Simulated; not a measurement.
# Property card for Tl

Tl:
```
CELL_PARAMETERS angstrom
      3.52280     0.00000     0.00000
     -1.76140     3.05083     0.00000
      0.00000     0.00000     5.59852
ATOMIC_POSITIONS crystal
  Tl 0.33333 0.66667 0.75000
  Tl 0.66667 0.33333 0.25000
```

Space group P6_3/mmc (No. 194), hcp (Mg type); conventional cell a = b = 3.523 Å, c = 5.599 Å, α = β = 90.00°, γ = 120.00°.

Method: plane-wave PAW r²SCAN. Structure relaxed to zero pressure with the same functional. Other levels are named where they apply.

Cell and energy:

```json
{
 "volume_per_atom": "30.08 Å³",
 "density": "11.28 g/cm³"
}
```

Electronic structure:

```json
{
  "electronic_character": "metallic (no gap)",
  "Density of states at the Fermi level": "0.40 states/eV per atom (mean over ±0.08 eV)"
}
```

Measured values beside these (the calculation is for a static lattice, so differences also hold thermal and zero-point effects unless the basis says static lattice):

| quantity | measured | r²SCAN | basis and source |
|---|---|---|---|
| V (Å³/atom) | 27.99 | 30.08 | static lattice; 0 K; as given in K. Lejaeghere, V. Van Speybroeck, G. Van Oost et al., Critical reviews in solid state and materials sciences (2013), arXiv:1204.2733 |

The cell was relaxed with r²SCAN under the symmetry of its start. Axis ratios of metals converge slowly with the k-mesh, so a and c are less sure than the volume. Scalar-relativistic: spin–orbit coupling is off unless named, which matters more the heavier the elements.

Potentials: the earlier of the program's two PAW sets. The files were generated under PBE; for other functionals the program regenerates the frozen cores, and for LDA and PBEsol the local potential too.
